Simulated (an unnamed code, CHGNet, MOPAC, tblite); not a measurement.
Zinc-blende CuI, LO phonon frequency at L

Reference value: 145 cm⁻¹ (measured, 9 K, not corrected to a static lattice; as tabulated in arXiv:2305.18931).

| level (code) | value (cm⁻¹) | cell (Å³/atom) | difference (%) |
|---|---|---|---|
| GFN2-xTB (tblite) | 157 | 27.68 | +8.3 |
| PM7 semi-empirical Hartree-Fock (MOPAC) (MOPAC) | 138 | 30.85 | -4.8 |
| CHGNet 0.3.0 (CHGNet) | 145 | 27.74 | 0.0 |
| CHGNet-r²SCAN (CHGNet) | 124 | 27.21 | -14.5 |
| LDA (unnamed code) | 161 | 25.18 | +11.0 |
| PBE (unnamed code) | 134 | 28.08 | -7.6 |
| r²SCAN (unnamed code) | 142 | 27.31 | -2.1 |

Nearest, and too close to rank with a margin of 3.0 % (twice that across the reference) picked here for doubts on the reference and the settings, and for temperature and zero-point motion: CHGNet 0.3.0 (0.0 %), r²SCAN (-2.1 %). CHGNet-r²SCAN (-14.5 %) lies farthest from it. Within 5 %: PM7 semi-empirical Hartree-Fock (MOPAC), CHGNet 0.3.0, r²SCAN.

The measured value isn't corrected to a static lattice, so vibrations enter the comparison. GFN2-xTB: the crystal is dynamically unstable at this level in the cell used, with imaginary phonon frequencies elsewhere in the zone.  GFN2-xTB, PM7 semi-empirical Hartree-Fock (MOPAC): the method was fitted mainly to molecules. GFN2-xTB, PM7 semi-empirical Hartree-Fock (MOPAC): the run uses a supercell at the zone centre in place of a k mesh. Each level is taken at its own relaxed cell, except GFN2-xTB, which was run at an unrelaxed starting cell (27.68 Å³/atom), so its difference isn't that of its own equilibrium structure. Cutoffs and k meshes differ between the levels. The unnamed code's density-functional and Hartree–Fock values are scalar-relativistic unless marked +SOC, with PAW data made under PBE.

Machine-learned potentials (CHGNet 0.3.0, CHGNet-r²SCAN) are trained on DFT data, which may include these solids.

Differences are worked out from the printed values.

The unnamed code is a quantum-chemistry and plane-wave program.
